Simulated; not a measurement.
Question: WSe₂ in space group P6_3/mmc (No. 194; W on 2c, Se on 4f) is relaxed with r²SCAN+D4 (plane waves, PAW). What lattice parameters of the conventional cell result?

Answer: a = 3.303 Å, c = 13.227 Å.

Question: Give the free coordinates with the occupied sites.

Answer: In one choice of origin and axes:

```json
[
 {"atom": "W", "site": "2c", "symmetry": "-6m2", "x": "0.3333", "y": "0.6667", "z": "0.2500"},
 {"atom": "Se", "site": "4f", "symmetry": "3m.", "x": "0.6667", "y": "0.3333", "z": "0.1242"}
]
```

Question: Is it a metal or does it have a gap at this level?

Answer: A gap of 1.17 eV, indirect.

Measured, for comparison: gap (eV) 1.20 [bulk 2H; room temperature; as given in Carlos M. O. Bastos, Rafael Besse, Juarez L. F. Da Silva et al., Physical Review Materials (2019), arXiv:1903.08112] against 1.17; a (Å) 3.282 [room temperature; 300 K; as given in arXiv:1605.07067] against 3.303; c (Å) 12.960 [room temperature; 300 K; as given in arXiv:1605.07067] against 13.227. The calculation is for a static lattice.

Symmetry was held in the r²SCAN+D4 relaxation; of distortions, only those at the zone centre were tested. No spin polarisation was allowed. Scalar-relativistic: spin–orbit coupling is off unless named, which matters more the heavier the elements.

Potentials: the later of the program's two PAW sets.
